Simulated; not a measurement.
**SiNH2 (doublet): correlated methods under varied settings at a displaced geometry (v1)**

What do other methods and options give for SiNH2 (doublet) at this geometry, and how long do they take?

Method: the settings change from run to run; program: unnamed code, Gaussian basis.

19 further runs of the same task are left out: 9 that didn't finish, 10 set aside as unsound or not needed.

### 1 What is computed

The geometry is a PBE0/def2-TZVP stationary point (not a proven minimum) with its atoms shifted at random (size 0.040 Å).

4 atoms, charge 0, spin multiplicity 2.

Atoms are counted from 1 here; the program's logs count them from 0.

Bond lengths: Si1–N2 1.717 Å, N2–H3 1.085 Å, N2–H4 1.022 Å. Angles: Si1–N2–H3 123.8°, Si1–N2–H4 125.2°, H3–N2–H4 111.0°.

### 2 BCCD(T) on ROHF/6-31G

The input, in.yaml:

```yaml
crystal:
  periodic: [false, false, false]
  atoms:
    - {symbol: Si, position_ang: [0.000459, 0.004589, 0.650850]}
    - {symbol: N, position_ang: [-0.000374, -0.011554, -1.065772]}
    - {symbol: H, position_ang: [0.047590, 0.882748, -1.677448]}
    - {symbol: H, position_ang: [-0.055187, -0.850051, -1.647645]}
basis:
  gaussian: {orbitals: 6-31G, fitting: {mean_field: def2-universal-jkfit}}
magnetization: {spin_polarized: false, initial_magnetization: 1}
correlation: {method: bccd_t, electrons: all, diis_vectors: 12}
scf: {omitted_lower_state_checks: [cluster_reference]}
```

On the command line:

```sh
$ dft run in.yaml --threads 1 --pin off --events-out ev --progress --plain --max-ram 2393MiB
```

The program printed:

```text
Functional definition: HF
  name "HF"
  cite "Fock, Z. Phys. 61, 126 (1930) doi:10.1007/BF01340294"
  parent pbe
  exchange = exact_x
  correlation = 0
these checks for a lower state are left out or cut short: cluster_reference
241 factors; integrals over basis functions are off by at most 3.4e-2 eV
mean field evaluation 1: about -9371.6492 eV, gradient 2.5e1 eV
mean field evaluation 2: about -9372.5462 eV, gradient 1.6e1 eV
mean field evaluation 4: about -9373.0940 eV, gradient 1.8e-1 eV
mean field evaluation 8: about -9373.0945 eV, gradient 9.9e-7 eV
mean field evaluation 16: about -9372.1165 eV, gradient 2.0e-3 eV
mean field -9373.09447180 eV, -344.4548685269 hartree, gradient 9.9e-7 eV, S^2 0.750000; 4 other end points of the search recorded, 0 dependent functions left out
reference -9373.09447180 eV, -344.4548685269 hartree; 12, 11 occupied and 14, 15 virtual orbitals, 241 factors
second order -4.18335740 eV of doubles, -0.01415925 eV of singles
cycle   1  -4.38810095 eV  change   -1.9e-1 eV  update   7.9e-2
cycle   2  -4.57790195 eV  change   -1.9e-1 eV  update   2.8e-2
cycle   3  -4.63866886 eV  change   -6.1e-2 eV  update   1.7e-2
cycle   4  -4.63599034 eV  change    2.7e-3 eV  update   6.1e-3
cycle   5  -4.63328514 eV  change    2.7e-3 eV  update   3.2e-3
cycle   6  -4.63292904 eV  change    3.6e-4 eV  update   9.4e-4
cycle   7  -4.63253009 eV  change    4.0e-4 eV  update   3.3e-4
cycle   8  -4.63254431 eV  change   -1.4e-5 eV  update   1.4e-4
cycle   9  -4.63261301 eV  change   -6.9e-5 eV  update   4.9e-5
cycle  10  -4.63261653 eV  change   -3.5e-6 eV  update   1.6e-5
perturbative correction -0.12623606 eV, -0.0046390895 hartree
Total energy: -9377.85332438 eV, -344.6297531338 hartree
Checks for a lower state left out: cluster_reference
```

Run time: 0.78 s. Hardware: 1 thread of Arm Neoverse V1, shared host.

From the report: correlation -4.7589 eV; largest double amplitude 0.08.

### 3 CCSDT(Q)/B on UHF/6-31G

The input, in.yaml:

```yaml
crystal:
  periodic: [false, false, false]
  atoms:
    - {symbol: Si, position_ang: [0.000459, 0.004589, 0.650850]}
    - {symbol: N, position_ang: [-0.000374, -0.011554, -1.065772]}
    - {symbol: H, position_ang: [0.047590, 0.882748, -1.677448]}
    - {symbol: H, position_ang: [-0.055187, -0.850051, -1.647645]}
basis:
  gaussian: {orbitals: 6-31G}
magnetization: {spin_polarized: true, initial_magnetization: 1}
correlation: {method: ccsdt_q_b, electrons: valence}
```

Launched as before.

The program printed:

```text
Functional definition: HF
  name "HF"
  cite "Fock, Z. Phys. 61, 126 (1930) doi:10.1007/BF01340294"
  parent pbe
  exchange = exact_x
  correlation = 0
574 factors; integrals over basis functions are off by at most 1.9e-7 eV
mean field evaluation 1: about -9371.6533 eV, gradient 1.8e1 eV
mean field evaluation 2: about -9371.6556 eV, gradient 1.8e1 eV
mean field evaluation 4: about -9373.0981 eV, gradient 1.4e0 eV
mean field evaluation 8: about -9373.1270 eV, gradient 1.1e-2 eV
mean field evaluation 16: about -9373.0938 eV, gradient 1.4e0 eV
mean field evaluation 32: about -9372.1552 eV, gradient 2.7e-2 eV
mean field evaluation 64: about -9372.1360 eV, gradient 1.3e0 eV
mean field evaluation 96: about -9368.5770 eV, gradient 1.1e-3 eV
mean field -9373.12697491 eV, -344.4560629942 hartree, gradient 2.5e-6 eV, S^2 0.759132; 5 other end points of the search recorded, 0 dependent functions left out
determinant -9373.12697491 eV, -344.4560629942 hartree, with singles and doubles -9377.61553477 eV, -344.6210145269 hartree
determinant -9372.15473611 eV, -344.4203338775 hartree, with singles and doubles -9376.48873702 eV, -344.5796054733 hartree
6 core orbitals not correlated: weight in the atoms' cores, before any rotation towards them, 1.000 or more for the frozen orbitals, at most 0.000 for the correlated occupied ones
reference -9373.12697491 eV, -344.4560629942 hartree; 6, 5 occupied and 14, 15 virtual orbitals, 574 factors
second order -4.03356593 eV of doubles, -0.00000000 eV of singles
cycle   1  -4.21288929 eV  change   -1.8e-1 eV  update   8.4e-2
cycle   2  -4.45926474 eV  change   -2.5e-1 eV  update   3.7e-2
cycle   3  -4.60695643 eV  change   -1.5e-1 eV  update   2.3e-2
cycle   4  -4.60301419 eV  change    3.9e-3 eV  update   7.6e-3
cycle   5  -4.60351454 eV  change   -5.0e-4 eV  update   4.5e-3
cycle   6  -4.60530970 eV  change   -1.8e-3 eV  update   1.8e-3
cycle   7  -4.60535458 eV  change   -4.5e-5 eV  update   9.9e-4
cycle   8  -4.60554046 eV  change   -1.9e-4 eV  update   5.6e-4
cycle   9  -4.60568679 eV  change   -1.5e-4 eV  update   2.2e-4
cycle  10  -4.60569313 eV  change   -6.3e-6 eV  update   8.3e-5
cycle  11  -4.60573443 eV  change   -4.1e-5 eV  update   3.4e-5
cycle  12  -4.60573268 eV  change    1.7e-6 eV  update   1.4e-5
cycle  13  -4.60574568 eV  change   -1.3e-5 eV  update   6.8e-6
cycle  14  -4.60574651 eV  change   -8.2e-7 eV  update   2.7e-6
cycle  15  -4.60574536 eV  change    1.1e-6 eV  update   1.2e-6
cycle  16  -4.60574465 eV  change    7.1e-7 eV  update   6.0e-7
perturbative correction -0.01400972 eV, -0.0005148476 hartree
Total energy: -9377.74672928 eV, -344.6258358359 hartree
```

Wall time 2.9 s (1 thread of Arm Neoverse V1, shared host).

From the report: ⟨S²⟩ of the determinant 0.759 (pure doublet: 0.75); correlation -4.6198 eV; T1 0.021; largest double amplitude 0.08.

### 4 HF/cc-pVDZ

in.yaml, as its differences from that of step 3:

```diff
@@ -8,4 +8,5 @@
 basis:
-  gaussian: {orbitals: 6-31G}
-magnetization: {spin_polarized: true, initial_magnetization: 1}
-correlation: {method: ccsdt_q_b, electrons: valence}
+  gaussian: {orbitals: cc-pVDZ, fitting: {mean_field: def2-universal-jkfit}}
+magnetization: {spin_polarized: false, initial_magnetization: 1}
+hamiltonian: {xc: hf, pseudopotentials: {relativity: none}}
+output: {forces: true, orbitals: {seedname: orbitals}}
```

The command is unchanged.

The program printed:

```text
Functional definition: HF
  name "HF"
  cite "Fock, Z. Phys. 61, 126 (1930) doi:10.1007/BF01340294"
  parent pbe
  exchange = exact_x
  correlation = 0
241 factors; integrals over basis functions are off by at most 2.3e-1 eV
mean field evaluation 1: about -9372.8828 eV, gradient 2.7e1 eV
mean field evaluation 2: about -9373.9470 eV, gradient 1.7e1 eV
mean field evaluation 4: about -9374.5712 eV, gradient 2.5e-1 eV
mean field evaluation 8: about -9374.5716 eV, gradient 2.6e-5 eV
mean field evaluation 16: about -9374.5645 eV, gradient 2.8e-1 eV
mean field evaluation 32: about -9373.5858 eV, gradient 2.5e-1 eV
mean field -9374.57156293 eV, -344.5091506248 hartree, gradient 2.6e-5 eV, S^2 0.750000; 2 other end points of the search recorded, 0 dependent functions left out
the calculation of the forces begins
reference -9374.57156293 eV, -344.5091506248 hartree; 12, 11 occupied and 30, 31 virtual orbitals, 241 factors
Total energy: -9374.57156293 eV, -344.5091506248 hartree
Atom 0 at     0.000459     0.004589     0.650850 Å, force     0.002294    -0.006908     0.045361 eV/Å
Atom 1 at    -0.000374    -0.011554    -1.065772 Å, force     0.083695     1.893665    -2.205753 eV/Å
Atom 2 at     0.047590     0.882748    -1.677448 Å, force    -0.136495    -2.605588     1.716528 eV/Å
Atom 3 at    -0.055187    -0.850051    -1.647645 Å, force     0.050507     0.718831     0.443864 eV/Å
Dipole moment:    -0.003000     0.006765    -0.439708 e Å
```

Wall time 0.27 s (1 thread of Arm Neoverse V1, shared host).

### 5 CASCI(1,8)/6-31G

The input, in.yaml:

```yaml
crystal:
  periodic: [false, false, false]
  atoms:
    - {symbol: Si, position_ang: [0.000459, 0.004589, 0.650850]}
    - {symbol: N, position_ang: [-0.000374, -0.011554, -1.065772]}
    - {symbol: H, position_ang: [0.047590, 0.882748, -1.677448]}
    - {symbol: H, position_ang: [-0.055187, -0.850051, -1.647645]}
basis:
  gaussian: {orbitals: 6-31G, fitting: {mean_field: def2-universal-jkfit}}
magnetization: {spin_polarized: false, initial_magnetization: 1}
hamiltonian: {pseudopotentials: {relativity: scalar}}
correlation: {active_space: {window: {electrons: 1, orbitals: 8}, fixed_orbitals: true}}
```

Launched as before.

The program printed:

```text
Functional definition: HF
  name "HF"
  cite "Fock, Z. Phys. 61, 126 (1930) doi:10.1007/BF01340294"
  parent pbe
  exchange = exact_x
  correlation = 0
241 factors; integrals over basis functions are off by at most 3.4e-2 eV
mean field evaluation 1: about -9387.2267 eV, gradient 2.5e1 eV
mean field evaluation 2: about -9388.1233 eV, gradient 1.6e1 eV
mean field evaluation 4: about -9388.6729 eV, gradient 1.8e-1 eV
mean field evaluation 8: about -9388.6732 eV, gradient 9.9e-7 eV
mean field evaluation 16: about -9387.6952 eV, gradient 2.0e-3 eV
mean field -9388.67322525 eV, -345.0273771567 hartree, gradient 9.9e-7 eV, S^2 0.750000; 4 other end points of the search recorded, 0 dependent functions left out
reference -9388.67322525 eV, -345.0273771567 hartree; 12, 11 occupied and 14, 15 virtual orbitals, 241 factors
state -9388.67322525 eV, -345.0273771567 hartree
Total energy: -9388.67322525 eV, -345.0273771567 hartree
Relativity: scalar
```

Run time: 0.18 s. Hardware: 1 thread of Arm Neoverse V1, shared host.

From the report: 8 determinants; active occupations 1.00, 0.00, 0.00, 0.00, 0.00, 0.00, 0.00, 0.00. With so small a space the active step adds no correlation: the energy is the mean field's.

### 6 MRCISD+Q(relaxed)(7,4)/6-31G

The input, in.yaml:

```yaml
crystal:
  periodic: [false, false, false]
  atoms:
    - {symbol: Si, position_ang: [0.000459, 0.004589, 0.650850]}
    - {symbol: N, position_ang: [-0.000374, -0.011554, -1.065772]}
    - {symbol: H, position_ang: [0.047590, 0.882748, -1.677448]}
    - {symbol: H, position_ang: [-0.055187, -0.850051, -1.647645]}
basis:
  gaussian: {orbitals: 6-31G}
magnetization: {spin_polarized: false, initial_magnetization: 1}
correlation: {method: fic_mrcisd_q_relaxed, electrons: valence, active_space: {window: {electrons: 7, orbitals: 4}}}
accuracy: high
```

The command is unchanged.

The program printed:

```text
Functional definition: HF
  name "HF"
  cite "Fock, Z. Phys. 61, 126 (1930) doi:10.1007/BF01340294"
  parent pbe
  exchange = exact_x
  correlation = 0
604 factors; integrals over basis functions are off by at most 3.4e-9 eV
mean field evaluation 1: about -9371.6474 eV, gradient 2.5e1 eV
mean field evaluation 2: about -9371.6497 eV, gradient 2.5e1 eV
mean field evaluation 4: about -9373.0834 eV, gradient 1.7e0 eV
mean field evaluation 8: about -9373.0950 eV, gradient 5.3e-4 eV
mean field evaluation 16: about -9373.0944 eV, gradient 3.2e-1 eV
mean field -9373.09499318 eV, -344.4548876874 hartree, gradient 4.1e-8 eV, S^2 0.750000; 4 other end points of the search recorded, 0 dependent functions left out
reference -9373.09499318 eV, -344.4548876874 hartree; 12, 11 occupied and 14, 15 virtual orbitals, 604 factors
state -9373.09499318 eV, -344.4548876874 hartree
contracted CI cycle   1: correlation 0.00000000 eV, 0.0000000000 hartree, residual 1.72e1 eV
contracted CI cycle   2: correlation -3.94912899 eV, -0.1451278136 hartree, residual 3.35e0 eV
contracted CI cycle   3: correlation -4.18741776 eV, -0.1538847645 hartree, residual 1.02e0 eV
contracted CI cycle   4: correlation -4.20956461 eV, -0.1546986463 hartree, residual 3.78e-1 eV
contracted CI cycle   5: correlation -4.21298394 eV, -0.1548243043 hartree, residual 1.40e-1 eV
contracted CI cycle   6: correlation -4.21348315 eV, -0.1548426499 hartree, residual 4.95e-2 eV
contracted CI cycle   7: correlation -4.21353558 eV, -0.1548445767 hartree, residual 1.46e-2 eV
contracted CI cycle   8: correlation -4.21354069 eV, -0.1548447642 hartree, residual 4.97e-3 eV
contracted CI cycle   9: correlation -4.21354127 eV, -0.1548447856 hartree, residual 1.51e-3 eV
contracted CI cycle  10: correlation -4.21354132 eV, -0.1548447875 hartree, residual 5.39e-4 eV
contracted CI cycle  11: correlation -4.21354133 eV, -0.1548447878 hartree, residual 1.89e-4 eV
contracted CI cycle  12: correlation -4.21354133 eV, -0.1548447878 hartree, residual 5.93e-5 eV
contracted CI cycle  13: correlation -4.21354133 eV, -0.1548447878 hartree, residual 1.58e-5 eV
contracted CI cycle  14: correlation -4.21354133 eV, -0.1548447878 hartree, residual 4.45e-6 eV
contracted CI cycle  15: correlation -4.21354133 eV, -0.1548447878 hartree, residual 1.56e-6 eV
state -9373.09499318 eV, -344.4548876874 hartree; corrected -9377.65489340 eV, -344.6224609298 hartree
WARN: 3 active orbitals are nearly empty or full. The corrections depend on them more than the energy does, and are more stable in an active space without them
Total energy: -9377.65489340 eV, -344.6224609298 hartree
```

Run time: 1.1 s. Hardware: 1 thread of Arm Neoverse V1, shared host.

From the report: 4 determinants; active occupations 2.00, 2.00, 2.00, 1.00. The report marks this result as in doubt.

### 7 CCSD(T) on UHF/cc-pVDZ

The input, in.yaml:

```yaml
crystal:
  periodic: [false, false, false]
  atoms:
    - {symbol: Si, position_ang: [0.000459, 0.004589, 0.650850]}
    - {symbol: N, position_ang: [-0.000374, -0.011554, -1.065772]}
    - {symbol: H, position_ang: [0.047590, 0.882748, -1.677448]}
    - {symbol: H, position_ang: [-0.055187, -0.850051, -1.647645]}
basis:
  gaussian: {orbitals: cc-pVDZ}
magnetization: {spin_polarized: true, initial_magnetization: 1}
correlation: {method: ccsd_t, electrons: all}
accuracy: high
```

Launched as before.

The program printed:

```text
Functional definition: HF
  name "HF"
  cite "Fock, Z. Phys. 61, 126 (1930) doi:10.1007/BF01340294"
  parent pbe
  exchange = exact_x
  correlation = 0
901 factors; integrals over basis functions are off by at most 3.8e-9 eV
mean field evaluation 1: about -9372.8498 eV, gradient 1.9e1 eV
mean field evaluation 2: about -9372.8800 eV, gradient 1.9e1 eV
mean field evaluation 4: about -9374.6504 eV, gradient 1.8e0 eV
mean field evaluation 8: about -9374.6930 eV, gradient 2.7e-1 eV
mean field evaluation 16: about -9374.6962 eV, gradient 2.2e-8 eV
mean field evaluation 32: about -9374.0594 eV, gradient 3.6e0 eV
mean field evaluation 64: about -9373.7048 eV, gradient 5.0e-4 eV
mean field evaluation 96: about -9373.7048 eV, gradient 5.4e-3 eV
mean field -9374.69622413 eV, -344.5137318393 hartree, gradient 2.6e-8 eV, S^2 0.772135; 6 other end points of the search recorded, 0 dependent functions left out
determinant -9374.69622413 eV, -344.5137318393 hartree, with singles and doubles -9382.16760495 eV, -344.7883000202 hartree
determinant -9373.70479570 eV, -344.4772975167 hartree, with singles and doubles -9381.07994927 eV, -344.7483294115 hartree
reference -9374.69622413 eV, -344.5137318393 hartree; 12, 11 occupied and 30, 31 virtual orbitals, 901 factors
second order -6.78466977 eV of doubles, -0.00000000 eV of singles
cycle   1  -7.47113270 eV  change    2.5e-4 eV  update   7.8e-4
cycle   2  -7.47125871 eV  change   -1.3e-4 eV  update   4.7e-4
cycle   3  -7.47100559 eV  change    2.5e-4 eV  update   1.7e-4
cycle   4  -7.47109552 eV  change   -9.0e-5 eV  update   6.0e-5
cycle   5  -7.47119200 eV  change   -9.6e-5 eV  update   2.2e-5
cycle   6  -7.47122038 eV  change   -2.8e-5 eV  update   8.4e-6
cycle   7  -7.47121199 eV  change    8.4e-6 eV  update   4.1e-6
cycle   8  -7.47121027 eV  change    1.7e-6 eV  update   1.3e-6
cycle   9  -7.47121014 eV  change    1.2e-7 eV  update   5.1e-7
cycle  10  -7.47121038 eV  change   -2.3e-7 eV  update   2.7e-7
cycle  11  -7.47121038 eV  change   -5.8e-9 eV  update   2.0e-7
cycle  12  -7.47121039 eV  change   -7.6e-9 eV  update   1.5e-7
cycle  13  -7.47121033 eV  change    6.3e-8 eV  update   1.0e-7
cycle  14  -7.47121034 eV  change   -1.4e-8 eV  update   6.7e-8
cycle  15  -7.47121035 eV  change   -5.3e-9 eV  update   4.2e-8
cycle  16  -7.47121036 eV  change   -1.3e-8 eV  update   3.0e-8
cycle  17  -7.47120984 eV  change    5.1e-7 eV  update   9.4e-8
cycle  18  -7.47120983 eV  change    1.5e-8 eV  update   3.4e-8
cycle  19  -7.47120979 eV  change    3.4e-8 eV  update   1.3e-8
cycle  20  -7.47120979 eV  change    3.4e-9 eV  update   6.4e-9
cycle  21  -7.47120979 eV  change   -1.6e-9 eV  update   2.8e-9
cycle  22  -7.47120979 eV  change  -6.6e-10 eV  update   1.2e-9
perturbative correction -0.22374690 eV, -0.0082225468 hartree
Total energy: -9382.39118082 eV, -344.7965162818 hartree
```

Run time: 9.5 s. Hardware: 1 thread of Arm Neoverse V1, shared host.

From the report: ⟨S²⟩ of the determinant 0.772 (pure doublet: 0.75); correlation -7.6950 eV; T1 0.014; largest double amplitude 0.08.

### 8 All runs side by side

 † marks a result that the program doubts.

| level | correlated | functions | energy (eV) | time |
| --- | --- | --- | --- | --- |
| BCCD(T) on ROHF/6-31G | all | 26 | -9377.8533 | 0.78 s |
| CCSDT(Q)/B on UHF/6-31G | valence | 26 | -9377.7467 | 2.9 s |
| HF/cc-pVDZ |  | 42 | -9374.5716 | 0.27 s |
| CASCI(1,8)/6-31G (relativity set) |  | 26 | -9388.6732 | 0.18 s |
| MRCISD+Q(relaxed)(7,4)/6-31G † | valence | 26 | -9377.6549 | 1.1 s |
| CCSD(T) on UHF/cc-pVDZ | all | 42 | -9382.3912 | 9.5 s |

### 9 Results

| quantity | value |
| --- | --- |
| runs | 6 |
| quickest | CASCI(1,8)/6-31G (relativity set), 0.18 s |
| slowest | CCSD(T) on UHF/cc-pVDZ, 9.5 s |

**Reading.** Total energies in different bases, with other cores or another treatment of relativity can't be set against each other. CCSD(T) on UHF/cc-pVDZ took 53 times as long as CASCI(1,8)/6-31G (relativity set); the jobs differ in more than the method.
